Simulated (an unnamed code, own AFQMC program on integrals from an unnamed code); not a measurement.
**CH₂N (doublet): AFQMC on the coupled-cluster ladder at distance N1–C2 = 1.466 Å, cc-pVDZ**

Aim: compute CH₂N (doublet) with auxiliary-field quantum Monte Carlo on the same integrals as coupled cluster, and set the energies side by side.

Program: unnamed code, Gaussian basis, and an in-house AFQMC program on its integrals; all values are calculated. Level of theory: cc-pVDZ, frozen cores. These are calculated values, not measurements.

Plan: PBE (unrestricted); r2SCAN (unrestricted); PBE0 (unrestricted); B3LYP (unrestricted); wB97M-V (unrestricted); B2PLYP (unrestricted); CCSD(T) on UHF; CCSDT(Q) on UHF; Phaseless AFQMC, CISD trial on UHF; Phaseless AFQMC, single-determinant trial on UHF; Free-projection AFQMC, CISD trial on UHF.

1 further run of the same task is left out (it didn't finish). Runs told in other sessions of the task aren't counted.

### 1 The system

The geometry derives from a PBE0/def2-TZVP stationary point (not a proven minimum). One bond is set to the value named and the two fragments are kept rigid.

4 atoms, charge 0, spin multiplicity 2.

Atoms are counted from 1 here; the program's logs count them from 0.

Bond lengths: N1–C2 1.466 Å, N1–H3 1.020 Å, C2–H4 1.097 Å. Angles: C2–N1–H3 118.7°, N1–C2–H4 125.4°.

### 2 PBE (unrestricted)

Input file in.yaml:

```yaml
crystal:
  periodic: [false, false, false]
  atoms:
    - {symbol: N, position_ang: [0.000000, -0.205427, 0.654562]}
    - {symbol: C, position_ang: [0.000000, 0.233538, -0.744176]}
    - {symbol: H, position_ang: [0.000000, 0.501855, 1.389240]}
    - {symbol: H, position_ang: [0.000000, -0.430022, -1.617601]}
basis:
  gaussian: {orbitals: cc-pVDZ}
magnetization: {spin_polarized: true, initial_magnetization: 1}
hamiltonian: {xc: {name: PBE}}
output: {orbitals: {seedname: orbitals}}
```

On the command line:

```sh
> dft run in.yaml --threads 1 --pin off --events-out ev --progress --plain --max-ram 1382MiB
```

Log:

```text
Functional definition: PBE
  name "PBE"
  cite "Perdew, Burke & Ernzerhof, Phys. Rev. Lett. 77, 3865 (1996) doi:10.1103/PhysRevLett.77.3865"
  parent pbe
  parameter kappa = 0.804
  parameter beta = 0.06672455060314922
  exchange = pbe_x(kappa = kappa, mu = beta*pi^2/3)
  correlation = pbe_c(beta = beta)
494 factors; their error is unknown
mean field evaluation 1: about -2549.3336 eV, gradient 2.8e1 eV
mean field evaluation 2: about -2520.7900 eV, gradient 7.3e1 eV
mean field evaluation 4: about -2552.6484 eV, gradient 3.9e0 eV
mean field evaluation 8: about -2552.7094 eV, gradient 1.5e-1 eV
mean field evaluation 16: about -2552.7096 eV, gradient 1.4e-5 eV
mean field -2552.70963144 eV, -93.8103486668 hartree, gradient 1.4e-5 eV, S^2 0.755292; 0 other end points of the search recorded, 0 dependent functions left out
reference -2552.70965216 eV, -93.8103494282 hartree; 8, 7 occupied and 30, 31 virtual orbitals, 494 factors
Total energy: -2552.70965216 eV, -93.8103494282 hartree
```

It took 0.27 s on 1 thread of AMD EPYC 9R45 (Zen 5), shared host.

From the report: ⟨S²⟩ of the determinant 0.755 (pure doublet: 0.75).

### 3 r2SCAN (unrestricted)

Changes to in.yaml since step 2:

```diff
@@ -10,3 +10,2 @@
 magnetization: {spin_polarized: true, initial_magnetization: 1}
-hamiltonian: {xc: {name: PBE}}
-output: {orbitals: {seedname: orbitals}}
+hamiltonian: {xc: {name: r2SCAN}}
```

Launched as before.

Log:

```text
Functional definition: r2SCAN
  name "r2SCAN"
  cite "Furness, Kaplan, Ning, Perdew & Sun, J. Phys. Chem. Lett. 11, 8208 (2020) doi:10.1021/acs.jpclett.0c02405"
  cite "Furness, Kaplan, Ning, Perdew & Sun, J. Phys. Chem. Lett. 11, 9248 (2020) doi:10.1021/acs.jpclett.0c03077"
  parent r2scan
  parameter k0 = 0.174
  parameter k1 = 0.065
  parameter a1 = 4.9479
  exchange = r2scan_x(k0 = k0, k1 = k1, a1 = a1)
  correlation = r2scan_c
494 factors; their error is unknown
mean field evaluation 1: about -2551.4724 eV, gradient 2.6e1 eV
mean field evaluation 2: about -2528.9784 eV, gradient 6.6e1 eV
mean field evaluation 4: about -2554.2858 eV, gradient 2.4e0 eV
mean field evaluation 8: about -2554.3221 eV, gradient 1.1e-1 eV
mean field evaluation 16: about -2554.3053 eV, gradient 5.1e-3 eV
mean field evaluation 32: about -2554.3053 eV, gradient 2.8e-5 eV
mean field -2554.30534151 eV, -93.8689899300 hartree, gradient 2.8e-5 eV, S^2 0.767417; 2 other end points of the search recorded, 0 dependent functions left out
reference -2554.30534752 eV, -93.8689901511 hartree; 8, 7 occupied and 30, 31 virtual orbitals, 494 factors
Total energy: -2554.30534752 eV, -93.8689901511 hartree
```

Run time: 0.81 s. Hardware: 1 thread of AMD EPYC 9R45 (Zen 5), shared host.

From the report: ⟨S²⟩ of the determinant 0.767 (pure doublet: 0.75).

### 4 PBE0 (unrestricted)

Changes to in.yaml since step 3:

```diff
@@ -10,2 +10,3 @@
 magnetization: {spin_polarized: true, initial_magnetization: 1}
-hamiltonian: {xc: {name: r2SCAN}}
+hamiltonian: {xc: {name: PBE0}}
+output: {orbitals: {seedname: orbitals}}
```

The command is unchanged.

Log:

```text
Functional definition: PBE0
  name "PBE0"
  cite "Adamo & Barone, J. Chem. Phys. 110, 6158 (1999) doi:10.1063/1.478522"
  cite "Perdew, Burke & Ernzerhof, Phys. Rev. Lett. 77, 3865 (1996) doi:10.1103/PhysRevLett.77.3865"
  parent pbe
  parameter a = 0.25
  parameter kappa = 0.804
  parameter beta = 0.06672455060314922
  exchange = (1 - a)*pbe_x(kappa = kappa, mu = beta*pi^2/3) + a*exact_x
  correlation = pbe_c(beta = beta)
359 factors; integrals over basis functions are off by at most 1.0e-3 eV
mean field evaluation 1: about -2550.2184 eV, gradient 2.3e1 eV
mean field evaluation 2: about -2538.1891 eV, gradient 5.4e1 eV
mean field evaluation 4: about -2552.5644 eV, gradient 1.3e0 eV
mean field evaluation 8: about -2552.5803 eV, gradient 1.4e-1 eV
mean field evaluation 16: about -2552.5845 eV, gradient 5.5e-4 eV
mean field -2552.58451824 eV, -93.8057508414 hartree, gradient 1.6e-5 eV, S^2 0.776570; 2 other end points of the search recorded, 0 dependent functions left out
reference -2552.58453335 eV, -93.8057513969 hartree; 8, 7 occupied and 30, 31 virtual orbitals, 359 factors
Total energy: -2552.58453335 eV, -93.8057513969 hartree
```

Wall time 0.39 s (1 thread of AMD EPYC 9R45 (Zen 5), shared host).

From the report: ⟨S²⟩ of the determinant 0.777 (pure doublet: 0.75).

### 5 B3LYP (unrestricted)

Changes to in.yaml since step 4:

```diff
@@ -10,3 +10,2 @@
 magnetization: {spin_polarized: true, initial_magnetization: 1}
-hamiltonian: {xc: {name: PBE0}}
-output: {orbitals: {seedname: orbitals}}
+hamiltonian: {xc: {name: B3LYP}}
```

Same command.

Log (excerpt; [...] marks lines left out):

```text
Functional definition: B3LYP
  name "B3LYP"
  cite "Stephens, Devlin, Chabalowski & Frisch, J. Phys. Chem. 98, 11623 (1994) doi:10.1021/j100096a001"
  cite "Becke, Phys. Rev. A 38, 3098 (1988) doi:10.1103/PhysRevA.38.3098"
  cite "Lee, Yang & Parr, Phys. Rev. B 37, 785 (1988) doi:10.1103/PhysRevB.37.785"
  cite "Vosko, Wilk & Nusair, Can. J. Phys. 58, 1200 (1980) doi:10.1139/p80-159"
[...]
359 factors; integrals over basis functions are off by at most 1.0e-3 eV
[...]
mean field -2555.77342065 eV, -93.9229408434 hartree, gradient 1.4e-5 eV, S^2 0.760668; 2 other end points of the search recorded, 0 dependent functions left out
reference -2555.77357456 eV, -93.9229464996 hartree; 8, 7 occupied and 30, 31 virtual orbitals, 359 factors
Total energy: -2555.77357456 eV, -93.9229464996 hartree
```

Wall time 0.42 s (1 thread of AMD EPYC 9R45 (Zen 5), shared host).

From the report: ⟨S²⟩ of the determinant 0.761 (pure doublet: 0.75).

### 6 wB97M-V (unrestricted)

Changes to in.yaml since step 5:

```diff
@@ -10,2 +10,3 @@
 magnetization: {spin_polarized: true, initial_magnetization: 1}
-hamiltonian: {xc: {name: B3LYP}}
+hamiltonian: {xc: {name: wB97M-V}}
+output: {orbitals: {seedname: orbitals}}
```

Launched as before.

Log (excerpt; [...] marks lines left out):

```text
Functional definition: wB97M-V
  name "wB97M-V"
  cite "Mardirossian & Head-Gordon, J. Chem. Phys. 144, 214110 (2016) doi:10.1063/1.4952647"
  cite "Becke, J. Chem. Phys. 107, 8554 (1997) doi:10.1063/1.475007"
  cite "Vydrov & Van Voorhis, J. Chem. Phys. 133, 244103 (2010) doi:10.1063/1.3521275"
  # Of w^i u^j: cxij and so on, Table III.
[...]
  gx(w, u) = 1 - cx + cx01*u + cx10*w
  gss(w, u) = css00 + css04*u^4 + css10*w + css20*w^2 + css43*w^4*u^3
  gos(w, u) = cos00 + cos10*w + (cos20 + cos21*u)*w^2 + (cos60 + cos61*u)*w^6
[...]
      + integral(e_c_pw_mod_opposite_spin*gos(b97_w_opposite, b97_u_opposite)) + vv10(b, c)
359 factors; integrals over basis functions are off by at most 1.0e-3 eV
109 factors; integrals over basis functions are off by at most 7.9e-6 eV
[...]
mean field -2554.48178732 eV, -93.8754741940 hartree, gradient 5.6e-5 eV, S^2 0.764729; 2 other end points of the search recorded, 0 dependent functions left out
reference -2554.48181075 eV, -93.8754750549 hartree; 8, 7 occupied and 30, 31 virtual orbitals, 359 factors
Total energy: -2554.48181075 eV, -93.8754750549 hartree
```

Wall time 1.1 s (1 thread of AMD EPYC 9R45 (Zen 5), shared host).

From the report: ⟨S²⟩ of the determinant 0.765 (pure doublet: 0.75).

### 7 B2PLYP (unrestricted)

Changes to in.yaml since step 6:

```diff
@@ -10,3 +10,3 @@
 magnetization: {spin_polarized: true, initial_magnetization: 1}
-hamiltonian: {xc: {name: wB97M-V}}
-output: {orbitals: {seedname: orbitals}}
+hamiltonian: {xc: {name: B2PLYP}}
+correlation: {electrons: outside_noble_gas}
```

Launched as before.

Log (excerpt; [...] marks lines left out):

```text
Functional definition: B2PLYP
  name "B2PLYP"
  cite "Grimme, J. Chem. Phys. 124, 034108 (2006) doi:10.1063/1.2148954"
  cite "Becke, Phys. Rev. A 38, 3098 (1988) doi:10.1103/PhysRevA.38.3098"
  cite "Lee, Yang & Parr, Phys. Rev. B 37, 785 (1988) doi:10.1103/PhysRevB.37.785"
[...]
359 factors; integrals over basis functions are off by at most 1.0e-3 eV
[...]
mean field -2550.40554466 eV, -93.7256750393 hartree, gradient 2.1e-6 eV, S^2 0.994762; 2 other end points of the search recorded, 0 dependent functions left out
2 core orbitals not correlated: weight in the atoms' cores, before any rotation towards them, 1.000 or more for the frozen orbitals, at most 0.000 for the correlated occupied ones
reference -2550.40564130 eV, -93.7256785907 hartree; 6, 5 occupied and 30, 31 virtual orbitals, 359 factors
second order -9.60751873 eV of doubles, -0.00000000 eV of singles
Total energy: -2552.99967136 eV, -93.8210074370 hartree
```

It took 0.57 s on 1 thread of AMD EPYC 9R45 (Zen 5), shared host.

From the report: ⟨S²⟩ of the determinant 0.995 (pure doublet: 0.75).

### 8 CCSD(T) on UHF

Changes to in.yaml since step 7:

```diff
@@ -10,3 +10,2 @@
 magnetization: {spin_polarized: true, initial_magnetization: 1}
-hamiltonian: {xc: {name: B2PLYP}}
-correlation: {electrons: outside_noble_gas}
+correlation: {method: ccsd_t, electrons: outside_noble_gas, hamiltonian_folder: ham}
```

Same command.

Log (excerpt; [...] marks lines left out):

```text
Functional definition: HF
  name "HF"
  cite "Fock, Z. Phys. 61, 126 (1930) doi:10.1007/BF01340294"
  parent pbe
[...]
359 factors; integrals over basis functions are off by at most 1.0e-3 eV
[...]
mean field -2540.71792881 eV, -93.3696617232 hartree, gradient 2.1e-6 eV, S^2 1.387495; 10 other end points of the search recorded, 0 dependent functions left out
determinant -2540.71792881 eV, -93.3696617232 hartree, with singles and doubles -2548.61038414 eV, -93.6597041071 hartree
determinant -2540.17176320 eV, -93.3495905073 hartree, with singles and doubles -2548.55965182 eV, -93.6578397287 hartree
determinant -2538.55573856 eV, -93.2902026973 hartree, with singles and doubles -2546.13495213 eV, -93.5687336584 hartree
determinant -2538.03683205 eV, -93.2711332348 hartree, with singles and doubles -2545.12738379 eV, -93.5317062050 hartree
[...]
determinant -2540.71792881 eV, -93.3696617232 hartree, with singles and doubles -2548.64454219 eV, -93.6609593922 hartree
determinant -2540.17176320 eV, -93.3495905073 hartree, with singles and doubles -2548.60566416 eV, -93.6595306508 hartree
determinant -2539.97842313 eV, -93.3424853909 hartree, with singles and doubles -2548.64027085 eV, -93.6608024233 hartree
determinant -2539.97842313 eV, -93.3424853909 hartree, with singles and doubles -2548.64159122 eV, -93.6608509462 hartree
2 core orbitals not correlated: weight in the atoms' cores, before any rotation towards them, 1.000 or more for the frozen orbitals, at most 0.000 for the correlated occupied ones
reference -2540.71792881 eV, -93.3696617232 hartree; 6, 5 occupied and 30, 31 virtual orbitals, 359 factors
second order -6.48064756 eV of doubles, -0.00000000 eV of singles
cycle   1  -7.92661313 eV  change    2.5e-7 eV  update   1.9e-6
perturbative correction -0.35652457 eV, -0.0131020364 hartree
Total energy: -2549.00106652 eV, -93.6740614195 hartree
```

It took 2 s on 1 thread of AMD EPYC 9R45 (Zen 5), shared host.

From the report: ⟨S²⟩ of the determinant 1.387 (pure doublet: 0.75); correlation -8.2831 eV; T1 0.091; largest double amplitude 0.20. The determinant of CCSD(T) (⟨S²⟩ 1.39) is far from a pure spin state, so its energy mixes those of several spin states; high orders of coupled cluster remove much of that, low ones don't.

This run also writes the integrals to the folder ham.

(Continued in part 2 of 2.)
